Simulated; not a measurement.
According to plane-wave PAW r²SCAN, Mg in the hcp (Mg type) structure (P6_3/mmc) relaxes to a = 3.195 Å, c = 5.108 Å. Mg has 12 nearest neighbours from 3.15 Å (anticuboctahedral).

Electronic character: metallic (no gap).

Measured, for comparison: V (Å³/atom) 22.65 [static lattice; 0 K; as given in K. Lejaeghere, V. Van Speybroeck, G. Van Oost et al., Critical reviews in solid state and materials sciences (2013), arXiv:1204.2733] against 22.58. The calculation is for a static lattice.

Symmetry was held in the r²SCAN relaxation. Axis ratios of metals converge slowly with the k-mesh, so a and c are less sure than the volume.

Potentials: the earlier of the program's two PAW sets. The files were generated under PBE; for other functionals the program regenerates the frozen cores, and for LDA and PBEsol the local potential too.
